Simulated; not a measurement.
# MgHO (doublet): from Hartree-Fock to the top rungs at scale of all distances = 1.784, 6-31G, part 2 of 2

Gaussian basis; 6-31G, core rule «outside noble gas», up to 6 orbitals frozen. Earlier steps stand in the parts before.

**11. CASSCF and MRCISD+Q, 3 electrons in 3 orbitals**

File in.yaml:

```yaml
crystal:
  periodic: [false, false, false]
  atoms:
    - {symbol: O, position_ang: [0.000000, 0.000000, 0.487924]}
    - {symbol: Mg, position_ang: [0.000000, 0.000000, -2.666723]}
    - {symbol: H, position_ang: [0.000000, 0.000000, 2.178799]}
basis:
  gaussian: {orbitals: 6-31G}
magnetization: {spin_polarized: false, initial_magnetization: 1}
correlation: {method: fic_mrcisd_q, electrons: outside_noble_gas, active_space: {window: {electrons: 3, orbitals: 3}}}
```

On the command line:

```bash
$ dft run in.yaml --threads 1 --pin off --events-out ev --progress --plain --max-ram 2393MiB
```

The log of the run (excerpt; [...] marks lines left out):

```text
Functional definition: HF
  name "HF"
  cite "Fock, Z. Phys. 61, 126 (1930) doi:10.1007/BF01340294"
  parent pbe
[...]
239 factors; integrals over basis functions are off by at most 3.2e-4 eV
[...]
mean field -7478.13083487 eV, -274.8162393225 hartree, gradient 2.0e-6 eV, S^2 0.750000; 10 other end points of the search recorded, 0 dependent functions left out
reference -7478.13083487 eV, -274.8162393225 hartree; 11, 10 occupied and 13, 14 virtual orbitals, 239 factors
state -7480.38542677 eV, -274.8990940465 hartree
contracted CI cycle   1: correlation 0.00000000 eV, 0.0000000000 hartree, residual 1.31e1 eV
contracted CI cycle   2: correlation -2.45126017 eV, -0.0900821498 hartree, residual 2.37e0 eV
contracted CI cycle   3: correlation -2.57459352 eV, -0.0946145667 hartree, residual 7.92e-1 eV
[...]
contracted CI cycle   8: correlation -2.95621151 eV, -0.1086387691 hartree, residual 5.16e-2 eV
contracted CI cycle   9: correlation -2.95628256 eV, -0.1086413801 hartree, residual 2.29e-2 eV
contracted CI cycle  10: correlation -2.95629358 eV, -0.1086417853 hartree, residual 9.22e-3 eV
contracted CI cycle  11: correlation -2.95629577 eV, -0.1086418659 hartree, residual 4.20e-3 eV
contracted CI cycle  12: correlation -2.95629627 eV, -0.1086418839 hartree, residual 2.29e-3 eV
contracted CI cycle  13: correlation -2.95629641 eV, -0.1086418891 hartree, residual 1.04e-3 eV
contracted CI cycle  14: correlation -2.95629644 eV, -0.1086418902 hartree, residual 5.14e-4 eV
contracted CI cycle  15: correlation -2.95629644 eV, -0.1086418905 hartree, residual 2.41e-4 eV
state -7477.90723592 eV, -274.8080222126 hartree; corrected -7481.14772154 eV, -274.9271078624 hartree
state -7480.38542677 eV, -274.8990940465 hartree; corrected -7483.19240151 eV, -275.0022484655 hartree
Total energy: -7483.19240151 eV, -275.0022484655 hartree
```

Run time: 1.7 s. Hardware: 1 thread of Arm Neoverse V1, shared host.

From the report: 5 determinants; active occupations 1.70, 1.00, 0.30.

**12. CASSCF and NEVPT2, 3 electrons in 3 orbitals**

Edit in.yaml of step 11 so:

```diff
@@ -9,2 +9,2 @@
 magnetization: {spin_polarized: false, initial_magnetization: 1}
-correlation: {method: fic_mrcisd_q, electrons: outside_noble_gas, active_space: {window: {electrons: 3, orbitals: 3}}}
+correlation: {method: sc_nevpt2, electrons: outside_noble_gas, active_space: {window: {electrons: 3, orbitals: 3}}}
```

Launched as before.

The log of the run (excerpt; [...] marks lines left out):

```text
Functional definition: HF
  name "HF"
  cite "Fock, Z. Phys. 61, 126 (1930) doi:10.1007/BF01340294"
  parent pbe
[...]
239 factors; integrals over basis functions are off by at most 3.2e-4 eV
[...]
mean field -7478.13083487 eV, -274.8162393225 hartree, gradient 2.0e-6 eV, S^2 0.750000; 10 other end points of the search recorded, 0 dependent functions left out
reference -7478.13083487 eV, -274.8162393225 hartree; 11, 10 occupied and 13, 14 virtual orbitals, 239 factors
state -7480.38542677 eV, -274.8990940465 hartree
state -7480.38542677 eV, -274.8990940465 hartree; corrected -7482.52254903 eV, -274.9776318410 hartree
state -7477.90723592 eV, -274.8080222126 hartree
state -7477.90723592 eV, -274.8080222126 hartree; corrected -7480.74690640 eV, -274.9123781778 hartree
state -7480.38542677 eV, -274.8990940465 hartree; corrected -7482.52254903 eV, -274.9776318410 hartree
Total energy: -7482.52254903 eV, -274.9776318410 hartree
```

Wall time 1.1 s (1 thread of Arm Neoverse V1, shared host).

From the report: 5 determinants; active occupations 1.70, 1.00, 0.30.

**13. CASSCF and MRCISD+Q, 9 electrons in 9 orbitals**

Edit in.yaml of step 12 so:

```diff
@@ -9,2 +9,2 @@
 magnetization: {spin_polarized: false, initial_magnetization: 1}
-correlation: {method: sc_nevpt2, electrons: outside_noble_gas, active_space: {window: {electrons: 3, orbitals: 3}}}
+correlation: {method: fic_mrcisd_q, electrons: outside_noble_gas, active_space: {window: {electrons: 9, orbitals: 9}, shells: [{species: H, l: s, shell: 1}, {species: Mg, l: s, shell: 3}, {species: Mg, l: p, shell: 3}, {species: O, l: s, shell: 2}, {species: O, l: p, shell: 2}]}}
```

Launched as before.

The log of the run (excerpt; [...] marks lines left out):

```text
Functional definition: HF
  name "HF"
  cite "Fock, Z. Phys. 61, 126 (1930) doi:10.1007/BF01340294"
  parent pbe
[...]
427 factors; integrals over basis functions are off by at most 1.0e-7 eV
[...]
mean field -7478.13091927 eV, -274.8162424241 hartree, gradient 2.0e-6 eV, S^2 0.750000; 10 other end points of the search recorded, 0 dependent functions left out
reference -7478.13091927 eV, -274.8162424241 hartree; 11, 10 occupied and 13, 14 virtual orbitals, 427 factors
state -7481.28825613 eV, -274.9322724134 hartree
contracted CI cycle   1: correlation 0.00000000 eV, 0.0000000000 hartree, residual 1.26e1 eV
contracted CI cycle   2: correlation -1.73481045 eV, -0.0637531080 hartree, residual 2.41e0 eV
contracted CI cycle   3: correlation -1.81242498 eV, -0.0666053896 hartree, residual 6.32e-1 eV
contracted CI cycle   4: correlation -1.81829340 eV, -0.0668210498 hartree, residual 1.38e-1 eV
contracted CI cycle   5: correlation -1.81855896 eV, -0.0668308092 hartree, residual 3.54e-2 eV
contracted CI cycle   6: correlation -1.81857674 eV, -0.0668314624 hartree, residual 8.99e-3 eV
contracted CI cycle   7: correlation -1.81857791 eV, -0.0668315055 hartree, residual 2.27e-3 eV
contracted CI cycle   8: correlation -1.81857799 eV, -0.0668315083 hartree, residual 5.92e-4 eV
state -7481.28825613 eV, -274.9322724134 hartree; corrected -7483.15006392 eV, -275.0006925878 hartree
Total energy: -7483.15006392 eV, -275.0006925878 hartree
Checks for a lower state left out: starts, orbital_swaps
```

It took 6 s on 1 thread of Arm Neoverse V1, shared host; peak memory 0.32 GiB.

From the report: 3,960 determinants; active occupations 2.00, 2.00, 1.85, 1.71, 1.00, 0.29, 0.05, 0.05, 0.05.

**14. CASSCF and NEVPT2, 9 electrons in 9 orbitals**

File in.yaml:

```yaml
crystal:
  periodic: [false, false, false]
  atoms:
    - {symbol: O, position_ang: [0.000000, 0.000000, 0.487924]}
    - {symbol: Mg, position_ang: [0.000000, 0.000000, -2.666723]}
    - {symbol: H, position_ang: [0.000000, 0.000000, 2.178799]}
basis:
  gaussian: {orbitals: 6-31G}
magnetization: {spin_polarized: false, initial_magnetization: 1}
correlation: {method: sc_nevpt2, electrons: outside_noble_gas, active_space: {window: {electrons: 9, orbitals: 9}, shells: [{species: H, l: s, shell: 1}, {species: Mg, l: s, shell: 3}, {species: Mg, l: p, shell: 3}, {species: O, l: s, shell: 2}, {species: O, l: p, shell: 2}]}}
```

Launched as before.

The log of the run (excerpt; [...] marks lines left out):

```text
Functional definition: HF
  name "HF"
  cite "Fock, Z. Phys. 61, 126 (1930) doi:10.1007/BF01340294"
  parent pbe
[...]
427 factors; integrals over basis functions are off by at most 1.0e-7 eV
[...]
mean field -7478.13091927 eV, -274.8162424241 hartree, gradient 2.0e-6 eV, S^2 0.750000; 10 other end points of the search recorded, 0 dependent functions left out
reference -7478.13091927 eV, -274.8162424241 hartree; 11, 10 occupied and 13, 14 virtual orbitals, 427 factors
state -7481.28825613 eV, -274.9322724134 hartree
state -7481.28825613 eV, -274.9322724134 hartree; corrected -7482.72430060 eV, -274.9850460745 hartree
Total energy: -7482.72430060 eV, -274.9850460745 hartree
Checks for a lower state left out: starts, orbital_swaps
```

It took 4 s on 1 thread of Arm Neoverse V1, shared host.

From the report: 3,960 determinants; active occupations 2.00, 2.00, 1.85, 1.71, 1.00, 0.29, 0.05, 0.05, 0.05.

**15. Full CI**

File in.yaml:

```yaml
crystal:
  periodic: [false, false, false]
  atoms:
    - {symbol: O, position_ang: [0.000000, 0.000000, 0.487924]}
    - {symbol: Mg, position_ang: [0.000000, 0.000000, -2.666723]}
    - {symbol: H, position_ang: [0.000000, 0.000000, 2.178799]}
basis:
  gaussian: {orbitals: 6-31G}
magnetization: {spin_polarized: false, initial_magnetization: 1}
correlation: {method: fci, electrons: outside_noble_gas}
```

The command is unchanged.

The log of the run (excerpt; [...] marks lines left out):

```text
Functional definition: HF
  name "HF"
  cite "Fock, Z. Phys. 61, 126 (1930) doi:10.1007/BF01340294"
  parent pbe
[...]
427 factors; integrals over basis functions are off by at most 1.0e-7 eV
[...]
mean field -7478.13091927 eV, -274.8162424241 hartree, gradient 2.0e-6 eV, S^2 0.750000; 10 other end points of the search recorded, 0 dependent functions left out
[...]
determinant -7478.13091927 eV, -274.8162424241 hartree, with singles and doubles -7483.02992497 eV, -274.9962775629 hartree
determinant -7476.62921814 eV, -274.7610559252 hartree, with singles and doubles -7480.46257611 eV, -274.9019292323 hartree
determinant -7476.13674083 eV, -274.7429577181 hartree, with singles and doubles -7480.88437605 eV, -274.9174300941 hartree
unrestricted determinant -7479.77789914 eV, -274.8767678180 hartree, S^2 1.5647
6 core orbitals not correlated: weight in the atoms' cores, before any rotation towards them, 1.000 or more for the frozen orbitals, at most 0.000 for the correlated occupied ones
reference -7478.13091927 eV, -274.8162424241 hartree; 5, 4 occupied and 13, 14 virtual orbitals, 427 factors
state -7483.18869023 eV, -275.0021120785 hartree
Total energy: -7483.18869023 eV, -275.0021120785 hartree
```

It took 3.2 min on 1 thread of Arm Neoverse V1, shared host; peak memory 0.86 GiB.

From the report: 6,554,240 determinants, symmetry B2.

**16. How many determinants matter**

Natural occupations of the FCI state about the gap (report; correlated orbitals 1 to 10): 1.988, 1.981, 1.854, 1.743, 0.994, 0.253, 0.049, 0.049, 0.046, 0.017. The count of effectively unpaired electrons, Σ n²(2 − n)², is 1.50; a single determinant of this spin has 1.

**17. The ladder**

The yardstick is full CI for this spin, exact in this basis with these frozen cores. Rows without a time come out of other runs: HF, MP2 and CCSD of CCSD(T), CCSDT of CCSDT(Q), CASSCF and MRCISD of the multireference runs.

Differences are taken before rounding.

| method | energy from the lowest RHF (kJ/mol) | from FCI (kJ/mol) | time |
| --- | --- | --- | --- |
| RHF | 0.0 | +488.0 |  |
| UHF | -158.9 | +329.1 |  |
| RMP2 | -368.0 | +120.0 |  |
| UMP2 | -363.0 | +125.0 |  |
| CISD | -428.1 | +59.9 | 1 s |
| RCCSD | -475.4 | +12.6 |  |
| UCCSD | -476.1 | +11.9 |  |
| RCCSD(T) | -485.2 | +2.8 | 1.7 s |
| UCCSD(T) | -483.5 | +4.6 | 3.6 s |
| BCCD(T) | -484.8 | +3.3 | 2.1 s |
| RCCSDT | -486.3 | +1.7 |  |
| UCCSDT | -486.5 | +1.5 |  |
| CISDTQ | -485.0 | +3.0 | 15 s |
| RCCSDT(Q) | -488.1 | -0.1 | 6 s |
| UCCSDT(Q) | -487.8 | +0.2 | 8 s |
| RCCSDTQ | -488.0 | +0.1 | 60 s |
| CASSCF pair | -217.5 | +270.5 |  |
| NEVPT2 pair | -423.7 | +64.3 | 1.1 s |
| MRCISD pair | -467.3 | +20.7 |  |
| MRCISD+Q pair | -488.4 | -0.4 | 1.7 s |
| CASSCF valence | -304.6 | +183.4 |  |
| NEVPT2 valence | -443.2 | +44.8 | 4 s |
| MRCISD valence | -480.1 | +7.9 |  |
| MRCISD+Q valence | -484.3 | +3.7 | 6 s |
| FCI | -488.0 | 0 | 3.2 min |

Among the levels timed on like hardware and quicker than the yardstick, those that no quicker one beats, quickest first: CISD (1 s, +59.9 kJ/mol); MRCISD+Q pair (1.7 s, -0.4 kJ/mol); RCCSDT(Q) (6 s, -0.1 kJ/mol); RCCSDTQ (60 s, +0.1 kJ/mol).

**18. Summary of results**

What follows sums up all 2 parts.

| quantity | value |
| --- | --- |
| FCI below the RHF energy | -5.0579 eV |
| RMP2 from FCI | +120.0 kJ/mol |
| UMP2 from FCI | +125.0 kJ/mol |
| RCCSD from FCI | +12.6 kJ/mol |
| RCCSD(T) from FCI | +2.8 kJ/mol |
| UCCSD(T) from FCI | +4.6 kJ/mol |
| RCCSDT(Q) from FCI | -0.1 kJ/mol |
| UCCSDT(Q) from FCI | +0.2 kJ/mol |
| NEVPT2 pair from FCI | +64.3 kJ/mol |
| MRCISD+Q pair from FCI | -0.4 kJ/mol |
| NEVPT2 valence from FCI | +44.8 kJ/mol |
| levels within 1 kcal/mol (43 meV) | RCCSD(T), BCCD(T), RCCSDT, UCCSDT, CISDTQ, RCCSDT(Q), UCCSDT(Q), RCCSDTQ, MRCISD+Q pair, MRCISD+Q valence |
| T1 diagnostic | 0.041 |
| effectively unpaired electrons | 1.50 |

In words: RCCSD(T) misses by +2.8 kJ/mol, 0.6 % of the correlation energy. MRCISD+Q pair falls below full CI: the +Q correction isn't variational, and the cores differ from full CI's. The occupations show some static correlation. Of the multireference levels listed MRCISD+Q pair comes nearest in total energy (-0.4 kJ/mol), which doesn't show that its space is the better one. These misses are within one basis, not against nature; the frozen cores of restricted and unrestricted runs differ, which can shift their rows.

For cost: RCCSDTQ gets within 0.1 kJ/mol in 60 s, where FCI took 3.2 min; the quickest level in the cost chart, CISD, takes 1 s and misses by 59.9 kJ/mol.
